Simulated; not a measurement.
A calculation on fcc Pd returned lattice constant a 3.909 Å, bulk modulus 175 GPa.

For reference: lattice constant a 3.876 Å (measured, static lattice: zero-point anharmonic expansion removed; as tabulated in Mejia-Rodriguez and Trickey (2018), arXiv:1807.09216); bulk modulus 195 GPa (measured, zero-point energy and finite temperature contributions removed, sources range from 187 to 198; as tabulated in doi:10.1021/acs.jctc.3c00612).

### Question
Which level of theory produced these numbers?
(A) LDA
(B) HSE06
(C) PBE
(D) PBEsol

### Answer
B, HSE06

The others give: LDA 3.840 Å, 227 GPa; PBEsol 3.876 Å, 204 GPa; PBE 3.943 Å, 168 GPa.

Unless a cell is named, each level is at its own relaxed cell (HSE06 14.93, LDA 14.15, PBE 15.33, PBEsol 14.55 Å³/atom).

The program's density-functional and Hartree–Fock values are scalar-relativistic unless marked +SOC, with PAW data made under PBE.
